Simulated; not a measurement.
# BSiH2 (quartet): correlated methods under varied settings at scale of all distances = 1.000

Aim: run BSiH2 (quartet) at one geometry under a spread of methods and options, and see what each costs and gives.

Method: the settings change from run to run; program: unnamed code, Gaussian basis.

12 further runs of the same task are left out: 10 that didn't finish, 2 set aside as unsound or not needed.

**1. The geometry**

The geometry derives from a PBE0/def2-TZVP stationary point (not a proven minimum). All distances are scaled together.

4 atoms, charge 0, spin multiplicity 4.

Atoms are counted from 1 here; the program's logs count them from 0.

Bond lengths: Si1–B2 1.993 Å, B2–H3 1.191 Å, B2–H4 1.191 Å. Angles: Si1–B2–H3 115.4°, Si1–B2–H4 115.4°, H3–B2–H4 129.2°.

**2. CCSD on UHF/def2-SVP**

Contents of in.yaml:

```yaml
crystal:
  periodic: [false, false, false]
  atoms:
    - {symbol: Si, position_ang: [0.000000, 0.000000, 0.649966]}
    - {symbol: B, position_ang: [0.000000, 0.000000, -1.342837]}
    - {symbol: H, position_ang: [0.000000, -1.075954, -1.853888]}
    - {symbol: H, position_ang: [0.000000, 1.075954, -1.853888]}
basis:
  gaussian: {orbitals: def2-SVP}
magnetization: {spin_polarized: true, initial_magnetization: 3}
correlation: {method: ccsd, electrons: all}
```

Launch:

```console
dft run in.yaml --threads 1 --pin off --events-out ev --progress --plain --max-ram 2393MiB
```

What it wrote:

```text
Functional definition: HF
  name "HF"
  cite "Fock, Z. Phys. 61, 126 (1930) doi:10.1007/BF01340294"
  parent pbe
  exchange = exact_x
  correlation = 0
414 factors; integrals over basis functions are off by at most 1.4e-3 eV
mean field evaluation 1: about -8557.9003 eV, gradient 8.8e0 eV
mean field evaluation 2: about -8557.9153 eV, gradient 8.8e0 eV
mean field evaluation 4: about -8558.9583 eV, gradient 1.5e0 eV
mean field evaluation 8: about -8559.1172 eV, gradient 5.0e-1 eV
mean field evaluation 16: about -8559.1504 eV, gradient 2.0e-6 eV
mean field evaluation 32: about -8556.9935 eV, gradient 4.2e-1 eV
mean field evaluation 64: about -8555.1882 eV, gradient 7.4e-1 eV
mean field -8559.15035596 eV, -314.5429739811 hartree, gradient 2.0e-6 eV, S^2 3.752156; 1 other end points of the search recorded, 0 dependent functions left out
determinant -8559.15035596 eV, -314.5429739811 hartree, with singles and doubles -8563.91296902 eV, -314.7179967829 hartree
determinant -8557.00312209 eV, -314.4640645917 hartree, with singles and doubles -8561.77508044 eV, -314.6394308266 hartree
reference -8559.15035596 eV, -314.5429739811 hartree; 12, 9 occupied and 30, 33 virtual orbitals, 414 factors
second order -3.86788575 eV of doubles, -0.00000000 eV of singles
cycle   1  -4.76288051 eV  change   -2.7e-4 eV  update   8.6e-4
cycle   2  -4.76317279 eV  change   -2.9e-4 eV  update   5.0e-4
cycle   3  -4.76308063 eV  change    9.2e-5 eV  update   1.3e-4
cycle   4  -4.76303268 eV  change    4.8e-5 eV  update   7.1e-5
cycle   5  -4.76314026 eV  change   -1.1e-4 eV  update   3.3e-5
cycle   6  -4.76318283 eV  change   -4.3e-5 eV  update   1.1e-5
cycle   7  -4.76319211 eV  change   -9.3e-6 eV  update   5.5e-6
Total energy: -8563.91354807 eV, -314.7180180625 hartree
```

Wall time 1.9 s (1 thread of Arm Neoverse V2, shared host).

From the report: ⟨S²⟩ of the determinant 3.752 (pure quartet: 3.75); correlation -4.7632 eV; T1 0.027; largest double amplitude 0.09.

**3. CCSD(T)/6-31++G****

Edit in.yaml of step 2 so:

```diff
@@ -8,4 +8,6 @@
 basis:
-  gaussian: {orbitals: def2-SVP}
+  gaussian: {orbitals: "6-31++G**"}
 magnetization: {spin_polarized: true, initial_magnetization: 3}
-correlation: {method: ccsd, electrons: all}
+hamiltonian: {xc: {name: PBE}}
+correlation: {method: ccsd_t, electrons: valence}
+output: {forces: true}
```

The command is unchanged.

What it wrote:

```text
Functional definition: PBE
  name "PBE"
  cite "Perdew, Burke & Ernzerhof, Phys. Rev. Lett. 77, 3865 (1996) doi:10.1103/PhysRevLett.77.3865"
  parent pbe
  parameter kappa = 0.804
  parameter beta = 0.06672455060314922
  exchange = pbe_x(kappa = kappa, mu = beta*pi^2/3)
  correlation = pbe_c(beta = beta)
471 factors; integrals over basis functions are off by at most 1.5e-3 eV
mean field evaluation 1: about -8569.3115 eV, gradient 2.9e1 eV
mean field evaluation 2: about -8569.3087 eV, gradient 2.9e1 eV
mean field evaluation 4: about -8575.5944 eV, gradient 8.4e0 eV
mean field evaluation 8: about -8576.3707 eV, gradient 2.1e-1 eV
mean field evaluation 16: about -8576.3711 eV, gradient 6.7e-6 eV
mean field evaluation 32: about -8576.3648 eV, gradient 3.5e-1 eV
mean field evaluation 64: about -8567.0622 eV, gradient 1.6e1 eV
mean field -8576.37108750 eV, -315.1758241925 hartree, gradient 1.4e-6 eV, S^2 3.751318; 5 other end points of the search recorded, 0 dependent functions left out
6 core orbitals not correlated: weight in the atoms' cores, before any rotation towards them, 1.000 or more for the frozen orbitals, at most 0.000 for the correlated occupied ones
reference -8561.31820208 eV, -314.6226408567 hartree; 6, 3 occupied and 42, 45 virtual orbitals, 471 factors
second order -3.98755646 eV of doubles, -0.23191011 eV of singles
cycle   1  -4.64320799 eV  change   -4.3e-1 eV  update   6.0e-2
cycle   2  -4.81043962 eV  change   -1.7e-1 eV  update   2.2e-2
cycle   3  -4.84243557 eV  change   -3.2e-2 eV  update   8.3e-3
cycle   4  -4.84424851 eV  change   -1.8e-3 eV  update   3.9e-3
cycle   5  -4.84400332 eV  change    2.5e-4 eV  update   1.7e-3
cycle   6  -4.84398288 eV  change    2.0e-5 eV  update   7.0e-4
cycle   7  -4.84403867 eV  change   -5.6e-5 eV  update   2.7e-4
cycle   8  -4.84403716 eV  change    1.5e-6 eV  update   8.4e-5
cycle   9  -4.84401503 eV  change    2.2e-5 eV  update   2.8e-5
cycle  10  -4.84401260 eV  change    2.4e-6 eV  update   1.1e-5
cycle  11  -4.84401315 eV  change   -5.4e-7 eV  update   4.7e-6
cycle  12  -4.84401199 eV  change    1.2e-6 eV  update   1.6e-6
perturbative correction -0.17131356 eV, -0.0062956571 hartree
the calculation of the forces begins
Total energy: -8566.33352764 eV, -314.8069506713 hartree
Atom 0 at     0.000000     0.000000     0.649966 Å, force    -0.000000     0.000000     0.207568 eV/Å
Atom 1 at     0.000000     0.000000    -1.342837 Å, force    -0.000000     0.000000    -0.144069 eV/Å
Atom 2 at     0.000000    -1.075954    -1.853888 Å, force    -0.000000     0.190892    -0.031750 eV/Å
Atom 3 at     0.000000     1.075954    -1.853888 Å, force    -0.000000    -0.190892    -0.031750 eV/Å
Dipole moment:    -0.000000     0.000000     0.053779 e Å
```

Run time: 7.5 s. Hardware: 1 thread of Arm Neoverse V2, shared host.

From the report: ⟨S²⟩ of the determinant 3.751 (pure quartet: 3.75); correlation -5.0153 eV; T1 0.028; largest double amplitude 0.08. The orbitals are Kohn-Sham ones, so correlation energy and T1 don't compare with those on Hartree-Fock orbitals.

**4. CCSDT(Q)/6-31G**

Edit in.yaml of step 3 so:

```diff
@@ -8,6 +8,5 @@
 basis:
-  gaussian: {orbitals: "6-31++G**"}
+  gaussian: {orbitals: 6-31G}
 magnetization: {spin_polarized: true, initial_magnetization: 3}
-hamiltonian: {xc: {name: PBE}}
-correlation: {method: ccsd_t, electrons: valence}
-output: {forces: true}
+hamiltonian: {xc: {name: PBE}, pseudopotentials: {relativity: none}}
+correlation: {method: ccsdt_q, electrons: outside_noble_gas, diis_vectors: 2}
```

The command is unchanged.

What it wrote:

```text
Functional definition: PBE
  name "PBE"
  cite "Perdew, Burke & Ernzerhof, Phys. Rev. Lett. 77, 3865 (1996) doi:10.1103/PhysRevLett.77.3865"
  parent pbe
  parameter kappa = 0.804
  parameter beta = 0.06672455060314922
  exchange = pbe_x(kappa = kappa, mu = beta*pi^2/3)
  correlation = pbe_c(beta = beta)
566 factors; integrals over basis functions are off by at most 1.8e-7 eV
mean field evaluation 1: about -8573.5773 eV, gradient 1.6e1 eV
mean field evaluation 2: about -8573.5656 eV, gradient 1.6e1 eV
mean field evaluation 4: about -8575.8300 eV, gradient 2.7e0 eV
mean field evaluation 8: about -8575.9211 eV, gradient 1.9e-2 eV
mean field evaluation 16: about -8575.9211 eV, gradient 2.0e-6 eV
mean field evaluation 32: about -8573.6093 eV, gradient 1.1e0 eV
mean field -8575.92113101 eV, -315.1592885967 hartree, gradient 2.0e-6 eV, S^2 3.750799; 3 other end points of the search recorded, 0 dependent functions left out
6 core orbitals not correlated: weight in the atoms' cores, before any rotation towards them, 1.000 or more for the frozen orbitals, at most 0.000 for the correlated occupied ones
reference -8560.82334539 eV, -314.6044552085 hartree; 6, 3 occupied and 14, 17 virtual orbitals, 566 factors
second order -2.25292590 eV of doubles, -0.18335606 eV of singles
cycle   1  -2.77727184 eV  change   -3.5e-1 eV  update   6.9e-2
cycle   2  -3.00568927 eV  change   -2.3e-1 eV  update   3.1e-2
cycle   3  -3.07752921 eV  change   -7.2e-2 eV  update   1.3e-2
cycle   4  -3.08591557 eV  change   -8.4e-3 eV  update   5.2e-3
cycle   5  -3.08242257 eV  change    3.5e-3 eV  update   2.7e-3
cycle   6  -3.08171631 eV  change    7.1e-4 eV  update   1.2e-3
cycle   7  -3.08034121 eV  change    1.4e-3 eV  update   6.0e-4
cycle   8  -3.07991017 eV  change    4.3e-4 eV  update   3.4e-4
cycle   9  -3.07965810 eV  change    2.5e-4 eV  update   1.8e-4
cycle  10  -3.07956775 eV  change    9.0e-5 eV  update   1.1e-4
cycle  11  -3.07949508 eV  change    7.3e-5 eV  update   5.9e-5
cycle  12  -3.07947936 eV  change    1.6e-5 eV  update   3.4e-5
cycle  13  -3.07947000 eV  change    9.4e-6 eV  update   2.2e-5
cycle  14  -3.07946933 eV  change    6.8e-7 eV  update   1.4e-5
cycle  15  -3.07947082 eV  change   -1.5e-6 eV  update   8.6e-6
cycle  16  -3.07947321 eV  change   -2.4e-6 eV  update   5.5e-6
cycle  17  -3.07947471 eV  change   -1.5e-6 eV  update   3.3e-6
cycle  18  -3.07947574 eV  change   -1.0e-6 eV  update   2.0e-6
cycle  19  -3.07947642 eV  change   -6.7e-7 eV  update   1.2e-6
cycle  20  -3.07947674 eV  change   -3.3e-7 eV  update   6.9e-7
perturbative correction -0.00313554 eV, -0.0001152290 hartree
Total energy: -8563.90595767 eV, -314.7177391205 hartree
```

It took 3.8 s on 1 thread of Arm Neoverse V2, shared host.

From the report: ⟨S²⟩ of the determinant 3.751 (pure quartet: 3.75); correlation -3.0826 eV; T1 0.033; largest double amplitude 0.11. The orbitals are Kohn-Sham ones, so correlation energy and T1 don't compare with those on Hartree-Fock orbitals.

**5. CCSDT on ROHF/def2-mTZVP**

Contents of in.yaml:

```yaml
crystal:
  periodic: [false, false, false]
  atoms:
    - {symbol: Si, position_ang: [0.000000, 0.000000, 0.649966]}
    - {symbol: B, position_ang: [0.000000, 0.000000, -1.342837]}
    - {symbol: H, position_ang: [0.000000, -1.075954, -1.853888]}
    - {symbol: H, position_ang: [0.000000, 1.075954, -1.853888]}
basis:
  gaussian: {orbitals: def2-mTZVP}
magnetization: {spin_polarized: false, initial_magnetization: 3}
correlation: {method: ccsdt, electrons: valence}
output: {forces: true}
```

Launched as before.

What it wrote:

```text
Functional definition: HF
  name "HF"
  cite "Fock, Z. Phys. 61, 126 (1930) doi:10.1007/BF01340294"
  parent pbe
  exchange = exact_x
  correlation = 0
775 factors; integrals over basis functions are off by at most 2.3e-7 eV
mean field evaluation 1: about -8561.0021 eV, gradient 1.1e1 eV
mean field evaluation 2: about -8561.0049 eV, gradient 1.1e1 eV
mean field evaluation 4: about -8562.1487 eV, gradient 2.2e0 eV
mean field evaluation 8: about -8562.3685 eV, gradient 1.7e-1 eV
mean field evaluation 16: about -8562.1467 eV, gradient 2.2e0 eV
mean field evaluation 32: about -8560.0027 eV, gradient 2.8e-3 eV
mean field -8562.36843850 eV, -314.6612363332 hartree, gradient 3.8e-6 eV, S^2 3.750000; 1 other end points of the search recorded, 0 dependent functions left out
mean field evaluation 64: about -8562.0010 eV, gradient 3.6e0 eV
determinant -8562.36843850 eV, -314.6612363332 hartree, with singles and doubles -8566.34792406 eV, -314.8074797299 hartree
determinant -8560.00273860 eV, -314.5742984654 hartree, with singles and doubles -8564.22193706 eV, -314.7293511490 hartree
6 core orbitals not correlated: weight in the atoms' cores, before any rotation towards them, 1.000 or more for the frozen orbitals, at most 0.000 for the correlated occupied ones
reference -8562.36843850 eV, -314.6612363332 hartree; 6, 3 occupied and 35, 38 virtual orbitals, 775 factors
second order -3.18173274 eV of doubles, -0.01649580 eV of singles
cycle   1  -3.68922565 eV  change   -4.9e-1 eV  update   7.9e-2
cycle   2  -4.03182425 eV  change   -3.4e-1 eV  update   4.3e-2
cycle   3  -4.15429877 eV  change   -1.2e-1 eV  update   3.1e-2
cycle   4  -4.18310718 eV  change   -2.9e-2 eV  update   1.9e-2
cycle   5  -4.19406696 eV  change   -1.1e-2 eV  update   5.9e-3
cycle   6  -4.19127738 eV  change    2.8e-3 eV  update   2.3e-3
cycle   7  -4.19174248 eV  change   -4.7e-4 eV  update   7.2e-4
cycle   8  -4.19238820 eV  change   -6.5e-4 eV  update   3.2e-4
cycle   9  -4.19225240 eV  change    1.4e-4 eV  update   1.3e-4
cycle  10  -4.19219620 eV  change    5.6e-5 eV  update   5.3e-5
cycle  11  -4.19223109 eV  change   -3.5e-5 eV  update   2.2e-5
cycle  12  -4.19224544 eV  change   -1.4e-5 eV  update   1.0e-5
cycle  13  -4.19225685 eV  change   -1.1e-5 eV  update   3.7e-6
cycle  14  -4.19225708 eV  change   -2.2e-7 eV  update   1.6e-6
cycle  15  -4.19225575 eV  change    1.3e-6 eV  update   6.2e-7
cycle  16  -4.19225563 eV  change    1.2e-7 eV  update   2.8e-7
the calculation of the forces begins
Total energy: -8566.56069413 eV, -314.8152988860 hartree
Atom 0 at     0.000000     0.000000     0.649966 Å, force     0.000000    -0.000000     0.088317 eV/Å
Atom 1 at     0.000000     0.000000    -1.342837 Å, force    -0.000000     0.000000     0.023480 eV/Å
Atom 2 at     0.000000    -1.075954    -1.853888 Å, force     0.000000     0.157455    -0.055898 eV/Å
Atom 3 at     0.000000     1.075954    -1.853888 Å, force     0.000000    -0.157455    -0.055898 eV/Å
Dipole moment:     0.000000    -0.000000     0.050607 e Å
```

Wall time 71 s (1 thread of Arm Neoverse V2, shared host); peak memory 0.96 GiB.

From the report: correlation -4.1923 eV; T1 0.049; largest double amplitude 0.11.

**6. The runs in one table**

```csv
level,correlated,functions,energy (eV),time
CCSD on UHF/def2-SVP,all,42,-8563.9135,1.9 s
CCSD(T)/6-31++G** (on PBE orbitals),valence,54,-8566.3335,7.5 s
CCSDT(Q)/6-31G (on PBE orbitals),outside noble gas,26,-8563.9060,3.8 s
CCSDT on ROHF/def2-mTZVP,valence,47,-8566.5607,71 s
```

**7. Results**

| quantity | value |
| --- | --- |
| runs | 4 |
| quickest | CCSD on UHF/def2-SVP, 1.9 s |
| slowest | CCSDT on ROHF/def2-mTZVP, 71 s |

**Reading.** Total energies in different bases, with other cores or another treatment of relativity can't be set against each other. CCSDT on ROHF/def2-mTZVP took 38 times as long as CCSD on UHF/def2-SVP; the jobs differ in more than the method.
